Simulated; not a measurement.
# SiHO (quartet): CAM-B3LYP, wB97M-V, HSE06 over a scan of the angle O2–Si1–H3, cc-pVDZ, part 2 of 3

Gaussian basis; cc-pVDZ, all electrons in the functionals.

## Step 11: wB97M-V, 87.8°

in.yaml reads:

```yaml
crystal:
  periodic: [false, false, false]
  atoms:
    - {symbol: Si, position_ang: [0.000000, -0.241605, 0.566028]}
    - {symbol: O, position_ang: [0.000000, 0.349592, -1.058088]}
    - {symbol: H, position_ang: [0.000000, 1.182932, 1.023454]}
basis:
  gaussian: {orbitals: cc-pVDZ}
magnetization: {spin_polarized: true, initial_magnetization: 3}
hamiltonian: {xc: {name: wB97M-V}}
output: {forces: true, orbitals: {seedname: orbitals}}
```

Run with:

```
dft run in.yaml --threads 1 --pin off --events-out ev --progress --plain --max-ram 2393MiB
```

The program printed:

```text
Functional definition: wB97M-V
  name "wB97M-V"
  cite "Mardirossian & Head-Gordon, J. Chem. Phys. 144, 214110 (2016) doi:10.1063/1.4952647"
  cite "Becke, J. Chem. Phys. 107, 8554 (1997) doi:10.1063/1.475007"
  cite "Vydrov & Van Voorhis, J. Chem. Phys. 133, 244103 (2010) doi:10.1063/1.3521275"
  # Of w^i u^j: cxij and so on, Table III.
  parameter omega = 0.3/bohr
  parameter cx = 0.15
  parameter cx01 = 1.007
  parameter cx10 = 0.259
  parameter css00 = 0.443
  parameter css04 = -1.437
  parameter css10 = -4.535
  parameter css20 = -3.390
  parameter css43 = 4.278
  parameter cos00 = 1.000
  parameter cos10 = 1.358
  parameter cos20 = 2.924
  parameter cos21 = -8.812
  parameter cos60 = -1.390
  parameter cos61 = 9.142
  parameter b = 6.0
  parameter c = 0.01
  gx(w, u) = 1 - cx + cx01*u + cx10*w
  gss(w, u) = css00 + css04*u^4 + css10*w + css20*w^2 + css43*w^4*u^3
  gos(w, u) = cos00 + cos10*w + (cos20 + cos21*u)*w^2 + (cos60 + cos61*u)*w^6
  exchange = spin_sum(e_x_unif_sr(omega)*gx(b97_w, b97_u_x)) + cx*exact_x_sr(omega) + exact_x_lr(omega)
  correlation = spin_sum(e_c_pw_mod_same_spin*gss(b97_w, b97_u_same))
      + integral(e_c_pw_mod_opposite_spin*gos(b97_w_opposite, b97_u_opposite)) + vv10(b, c)
357 factors; integrals over basis functions are off by at most 1.1e-3 eV
108 factors; integrals over basis functions are off by at most 6.8e-6 eV
mean field evaluation 1: about -9932.7689 eV, gradient 1.7e1 eV
mean field evaluation 2: about -9932.2737 eV, gradient 2.2e1 eV
mean field evaluation 4: about -9934.2322 eV, gradient 7.4e-1 eV
mean field evaluation 8: about -9934.3093 eV, gradient 3.5e-1 eV
mean field evaluation 16: about -9934.3248 eV, gradient 2.2e-3 eV
mean field evaluation 32: about -9934.2781 eV, gradient 2.0e-1 eV
mean field -9934.32478441 eV, -365.0797020997 hartree, gradient 3.8e-6 eV, S^2 3.754887; 1 other end points of the search recorded, 0 dependent functions left out
the calculation of the forces begins
reference -9934.32481134 eV, -365.0797030895 hartree; 13, 10 occupied and 24, 27 virtual orbitals, 357 factors
Total energy: -9934.32481134 eV, -365.0797030895 hartree
Atom 0 at     0.000000    -0.241605     0.566028 Å, force    -0.000000     0.359436    -0.061713 eV/Å
Atom 1 at     0.000000     0.349592    -1.058088 Å, force     0.000000    -0.434657    -0.782908 eV/Å
Atom 2 at     0.000000     1.182932     1.023454 Å, force     0.000000     0.075221     0.844621 eV/Å
Dipole moment:    -0.000000    -0.236529     0.295407 e Å
```

Wall time 7 s (1 thread of Arm Neoverse V2, shared host).

From the report: ⟨S²⟩ of the determinant 3.755 (pure quartet: 3.75).

## Step 12: wB97M-V, 101.5°

in.yaml reads:

```yaml
crystal:
  periodic: [false, false, false]
  atoms:
    - {symbol: Si, position_ang: [0.000000, -0.169931, 0.583209]}
    - {symbol: O, position_ang: [0.000000, 0.223337, -1.099827]}
    - {symbol: H, position_ang: [0.000000, 1.189880, 1.207274]}
basis:
  gaussian: {orbitals: cc-pVDZ}
magnetization: {spin_polarized: true, initial_magnetization: 3}
hamiltonian: {xc: {name: wB97M-V}}
output: {orbitals: {seedname: orbitals}}
```

Same command.

The program printed (excerpt; [...] marks lines left out):

```text
Functional definition: wB97M-V
  name "wB97M-V"
  cite "Mardirossian & Head-Gordon, J. Chem. Phys. 144, 214110 (2016) doi:10.1063/1.4952647"
  cite "Becke, J. Chem. Phys. 107, 8554 (1997) doi:10.1063/1.475007"
  cite "Vydrov & Van Voorhis, J. Chem. Phys. 133, 244103 (2010) doi:10.1063/1.3521275"
  # Of w^i u^j: cxij and so on, Table III.
[...]
  gx(w, u) = 1 - cx + cx01*u + cx10*w
[...]
357 factors; integrals over basis functions are off by at most 1.1e-3 eV
108 factors; integrals over basis functions are off by at most 7.2e-6 eV
[...]
mean field -9934.51395544 eV, -365.0866540069 hartree, gradient 5.8e-6 eV, S^2 3.754158; 1 other end points of the search recorded, 0 dependent functions left out
reference -9934.51398262 eV, -365.0866550059 hartree; 13, 10 occupied and 24, 27 virtual orbitals, 357 factors
Total energy: -9934.51398262 eV, -365.0866550059 hartree
```

Run time: 9.5 s. Hardware: 1 thread of Arm Neoverse V2, shared host.

From the report: ⟨S²⟩ of the determinant 3.754 (pure quartet: 3.75).

## Step 13: wB97M-V, 115.5°

in.yaml reads:

```yaml
crystal:
  periodic: [false, false, false]
  atoms:
    - {symbol: Si, position_ang: [0.000000, -0.094440, 0.592147]}
    - {symbol: O, position_ang: [0.000000, 0.091474, -1.126196]}
    - {symbol: H, position_ang: [0.000000, 1.179495, 1.376770]}
basis:
  gaussian: {orbitals: cc-pVDZ}
magnetization: {spin_polarized: true, initial_magnetization: 3}
hamiltonian: {xc: {name: wB97M-V}}
output: {forces: true, orbitals: {seedname: orbitals}}
```

Launched as before.

The program printed:

```text
Functional definition: wB97M-V
  name "wB97M-V"
  cite "Mardirossian & Head-Gordon, J. Chem. Phys. 144, 214110 (2016) doi:10.1063/1.4952647"
  cite "Becke, J. Chem. Phys. 107, 8554 (1997) doi:10.1063/1.475007"
  cite "Vydrov & Van Voorhis, J. Chem. Phys. 133, 244103 (2010) doi:10.1063/1.3521275"
  # Of w^i u^j: cxij and so on, Table III.
  parameter omega = 0.3/bohr
  parameter cx = 0.15
  parameter cx01 = 1.007
  parameter cx10 = 0.259
  parameter css00 = 0.443
  parameter css04 = -1.437
  parameter css10 = -4.535
  parameter css20 = -3.390
  parameter css43 = 4.278
  parameter cos00 = 1.000
  parameter cos10 = 1.358
  parameter cos20 = 2.924
  parameter cos21 = -8.812
  parameter cos60 = -1.390
  parameter cos61 = 9.142
  parameter b = 6.0
  parameter c = 0.01
  gx(w, u) = 1 - cx + cx01*u + cx10*w
  gss(w, u) = css00 + css04*u^4 + css10*w + css20*w^2 + css43*w^4*u^3
  gos(w, u) = cos00 + cos10*w + (cos20 + cos21*u)*w^2 + (cos60 + cos61*u)*w^6
  exchange = spin_sum(e_x_unif_sr(omega)*gx(b97_w, b97_u_x)) + cx*exact_x_sr(omega) + exact_x_lr(omega)
  correlation = spin_sum(e_c_pw_mod_same_spin*gss(b97_w, b97_u_same))
      + integral(e_c_pw_mod_opposite_spin*gos(b97_w_opposite, b97_u_opposite)) + vv10(b, c)
357 factors; integrals over basis functions are off by at most 1.0e-3 eV
108 factors; integrals over basis functions are off by at most 9.5e-6 eV
mean field evaluation 1: about -9933.5466 eV, gradient 1.4e1 eV
mean field evaluation 2: about -9933.6865 eV, gradient 1.4e1 eV
mean field evaluation 4: about -9934.4741 eV, gradient 5.5e-1 eV
mean field evaluation 8: about -9934.5289 eV, gradient 1.3e-1 eV
mean field evaluation 16: about -9934.5307 eV, gradient 5.0e-4 eV
mean field evaluation 32: about -9934.5857 eV, gradient 6.4e-2 eV
mean field -9934.58580029 eV, -365.0892942566 hartree, gradient 2.1e-8 eV, S^2 3.754105; 2 other end points of the search recorded, 0 dependent functions left out
the calculation of the forces begins
reference -9934.58582754 eV, -365.0892952579 hartree; 13, 10 occupied and 24, 27 virtual orbitals, 357 factors
Total energy: -9934.58582754 eV, -365.0892952579 hartree
Atom 0 at     0.000000    -0.094440     0.592147 Å, force     0.000000    -0.268756     1.000477 eV/Å
Atom 1 at     0.000000     0.091474    -1.126196 Å, force    -0.000000     0.120126    -1.088897 eV/Å
Atom 2 at     0.000000     1.179495     1.376770 Å, force    -0.000000     0.148630     0.088421 eV/Å
Dipole moment:     0.000000    -0.018522     0.238887 e Å
```

Run time: 16 s. Hardware: 1 thread of Arm Neoverse V2, shared host.

From the report: ⟨S²⟩ of the determinant 3.754 (pure quartet: 3.75).

## Step 14: wB97M-V, 119.7°

in.yaml reads:

```yaml
crystal:
  periodic: [false, false, false]
  atoms:
    - {symbol: Si, position_ang: [0.000000, -0.071140, 0.593130]}
    - {symbol: O, position_ang: [0.000000, 0.050992, -1.130921]}
    - {symbol: H, position_ang: [0.000000, 1.172855, 1.424406]}
basis:
  gaussian: {orbitals: cc-pVDZ}
magnetization: {spin_polarized: true, initial_magnetization: 3}
hamiltonian: {xc: {name: wB97M-V}}
output: {orbitals: {seedname: orbitals}}
```

Same command.

The program printed (excerpt; [...] marks lines left out):

```text
Functional definition: wB97M-V
  name "wB97M-V"
  cite "Mardirossian & Head-Gordon, J. Chem. Phys. 144, 214110 (2016) doi:10.1063/1.4952647"
  cite "Becke, J. Chem. Phys. 107, 8554 (1997) doi:10.1063/1.475007"
  cite "Vydrov & Van Voorhis, J. Chem. Phys. 133, 244103 (2010) doi:10.1063/1.3521275"
  # Of w^i u^j: cxij and so on, Table III.
[...]
  gx(w, u) = 1 - cx + cx01*u + cx10*w
[...]
357 factors; integrals over basis functions are off by at most 1.1e-3 eV
108 factors; integrals over basis functions are off by at most 1.1e-5 eV
[...]
mean field -9934.57694756 eV, -365.0889689247 hartree, gradient 6.1e-6 eV, S^2 3.753946; 2 other end points of the search recorded, 0 dependent functions left out
reference -9934.57697488 eV, -365.0889699287 hartree; 13, 10 occupied and 24, 27 virtual orbitals, 357 factors
Total energy: -9934.57697488 eV, -365.0889699287 hartree
```

Run time: 11 s. Hardware: 1 thread of Arm Neoverse V2, shared host.

From the report: ⟨S²⟩ of the determinant 3.754 (pure quartet: 3.75).

From 115.5°: +0.2 kcal/mol.

## Step 15: wB97M-V, 139.4°

in.yaml reads:

```yaml
crystal:
  periodic: [false, false, false]
  atoms:
    - {symbol: Si, position_ang: [0.000000, 0.037732, 0.587043]}
    - {symbol: O, position_ang: [0.000000, -0.136868, -1.132487]}
    - {symbol: H, position_ang: [0.000000, 1.121184, 1.618874]}
basis:
  gaussian: {orbitals: cc-pVDZ}
magnetization: {spin_polarized: true, initial_magnetization: 3}
hamiltonian: {xc: {name: wB97M-V}}
output: {forces: true, orbitals: {seedname: orbitals}}
```

Same command.

The program printed:

```text
Functional definition: wB97M-V
  name "wB97M-V"
  cite "Mardirossian & Head-Gordon, J. Chem. Phys. 144, 214110 (2016) doi:10.1063/1.4952647"
  cite "Becke, J. Chem. Phys. 107, 8554 (1997) doi:10.1063/1.475007"
  cite "Vydrov & Van Voorhis, J. Chem. Phys. 133, 244103 (2010) doi:10.1063/1.3521275"
  # Of w^i u^j: cxij and so on, Table III.
  parameter omega = 0.3/bohr
  parameter cx = 0.15
  parameter cx01 = 1.007
  parameter cx10 = 0.259
  parameter css00 = 0.443
  parameter css04 = -1.437
  parameter css10 = -4.535
  parameter css20 = -3.390
  parameter css43 = 4.278
  parameter cos00 = 1.000
  parameter cos10 = 1.358
  parameter cos20 = 2.924
  parameter cos21 = -8.812
  parameter cos60 = -1.390
  parameter cos61 = 9.142
  parameter b = 6.0
  parameter c = 0.01
  gx(w, u) = 1 - cx + cx01*u + cx10*w
  gss(w, u) = css00 + css04*u^4 + css10*w + css20*w^2 + css43*w^4*u^3
  gos(w, u) = cos00 + cos10*w + (cos20 + cos21*u)*w^2 + (cos60 + cos61*u)*w^6
  exchange = spin_sum(e_x_unif_sr(omega)*gx(b97_w, b97_u_x)) + cx*exact_x_sr(omega) + exact_x_lr(omega)
  correlation = spin_sum(e_c_pw_mod_same_spin*gss(b97_w, b97_u_same))
      + integral(e_c_pw_mod_opposite_spin*gos(b97_w_opposite, b97_u_opposite)) + vv10(b, c)
356 factors; integrals over basis functions are off by at most 1.4e-3 eV
108 factors; integrals over basis functions are off by at most 1.6e-5 eV
mean field evaluation 1: about -9933.3354 eV, gradient 1.3e1 eV
mean field evaluation 2: about -9933.5362 eV, gradient 1.2e1 eV
mean field evaluation 4: about -9934.1492 eV, gradient 5.3e-1 eV
mean field evaluation 8: about -9934.1982 eV, gradient 1.7e-1 eV
mean field evaluation 16: about -9934.2015 eV, gradient 1.2e-3 eV
mean field evaluation 32: about -9934.3250 eV, gradient 5.1e-1 eV
mean field -9934.32950896 eV, -365.0798757240 hartree, gradient 1.6e-6 eV, S^2 3.753501; 2 other end points of the search recorded, 0 dependent functions left out
the calculation of the forces begins
reference -9934.32953633 eV, -365.0798767296 hartree; 13, 10 occupied and 24, 27 virtual orbitals, 356 factors
Total energy: -9934.32953633 eV, -365.0798767296 hartree
Atom 0 at     0.000000     0.037732     0.587043 Å, force    -0.000000    -1.311936     1.533869 eV/Å
Atom 1 at     0.000000    -0.136868    -1.132487 Å, force     0.000000     0.564452    -1.162557 eV/Å
Atom 2 at     0.000000     1.121184     1.618874 Å, force     0.000000     0.747484    -0.371311 eV/Å
Dipole moment:     0.000000     0.113148     0.185152 e Å
```

Wall time 12 s (1 thread of Arm Neoverse V2, shared host).

From the report: ⟨S²⟩ of the determinant 3.754 (pure quartet: 3.75).

From 115.5°: +5.9 kcal/mol.

## Step 16: wB97M-V, 154.7°

in.yaml reads:

```yaml
crystal:
  periodic: [false, false, false]
  atoms:
    - {symbol: Si, position_ang: [0.000000, 0.121685, 0.570347]}
    - {symbol: O, position_ang: [0.000000, -0.280268, -1.110635]}
    - {symbol: H, position_ang: [0.000000, 1.058134, 1.737226]}
basis:
  gaussian: {orbitals: cc-pVDZ}
magnetization: {spin_polarized: true, initial_magnetization: 3}
hamiltonian: {xc: {name: wB97M-V}}
output: {forces: true, orbitals: {seedname: orbitals}}
```

The command is unchanged.

The program printed:

```text
Functional definition: wB97M-V
  name "wB97M-V"
  cite "Mardirossian & Head-Gordon, J. Chem. Phys. 144, 214110 (2016) doi:10.1063/1.4952647"
  cite "Becke, J. Chem. Phys. 107, 8554 (1997) doi:10.1063/1.475007"
  cite "Vydrov & Van Voorhis, J. Chem. Phys. 133, 244103 (2010) doi:10.1063/1.3521275"
  # Of w^i u^j: cxij and so on, Table III.
  parameter omega = 0.3/bohr
  parameter cx = 0.15
  parameter cx01 = 1.007
  parameter cx10 = 0.259
  parameter css00 = 0.443
  parameter css04 = -1.437
  parameter css10 = -4.535
  parameter css20 = -3.390
  parameter css43 = 4.278
  parameter cos00 = 1.000
  parameter cos10 = 1.358
  parameter cos20 = 2.924
  parameter cos21 = -8.812
  parameter cos60 = -1.390
  parameter cos61 = 9.142
  parameter b = 6.0
  parameter c = 0.01
  gx(w, u) = 1 - cx + cx01*u + cx10*w
  gss(w, u) = css00 + css04*u^4 + css10*w + css20*w^2 + css43*w^4*u^3
  gos(w, u) = cos00 + cos10*w + (cos20 + cos21*u)*w^2 + (cos60 + cos61*u)*w^6
  exchange = spin_sum(e_x_unif_sr(omega)*gx(b97_w, b97_u_x)) + cx*exact_x_sr(omega) + exact_x_lr(omega)
  correlation = spin_sum(e_c_pw_mod_same_spin*gss(b97_w, b97_u_same))
      + integral(e_c_pw_mod_opposite_spin*gos(b97_w_opposite, b97_u_opposite)) + vv10(b, c)
356 factors; integrals over basis functions are off by at most 1.4e-3 eV
108 factors; integrals over basis functions are off by at most 1.5e-5 eV
mean field evaluation 1: about -9932.8866 eV, gradient 1.3e1 eV
mean field evaluation 2: about -9933.0829 eV, gradient 1.2e1 eV
mean field evaluation 4: about -9933.7168 eV, gradient 5.8e-1 eV
mean field evaluation 8: about -9933.7758 eV, gradient 1.9e-1 eV
mean field evaluation 16: about -9933.7792 eV, gradient 3.6e-3 eV
mean field evaluation 32: about -9933.9295 eV, gradient 4.4e-1 eV
mean field -9933.93392207 eV, -365.0653381739 hartree, gradient 1.3e-6 eV, S^2 3.753513; 3 other end points of the search recorded, 0 dependent functions left out
the calculation of the forces begins
reference -9933.93394934 eV, -365.0653391758 hartree; 13, 10 occupied and 24, 27 virtual orbitals, 356 factors
Total energy: -9933.93394934 eV, -365.0653391758 hartree
Atom 0 at     0.000000     0.121685     0.570347 Å, force    -0.000000    -1.965913     1.758494 eV/Å
Atom 1 at     0.000000    -0.280268    -1.110635 Å, force     0.000000     0.701522    -1.451646 eV/Å
Atom 2 at     0.000000     1.058134     1.737226 Å, force     0.000000     1.264391    -0.306849 eV/Å
Dipole moment:     0.000000     0.193300     0.139246 e Å
```

Run time: 12 s. Hardware: 1 thread of Arm Neoverse V2, shared host.

From the report: ⟨S²⟩ of the determinant 3.754 (pure quartet: 3.75).

From 115.5°: +15.0 kcal/mol.

[end of part 2 of 3]
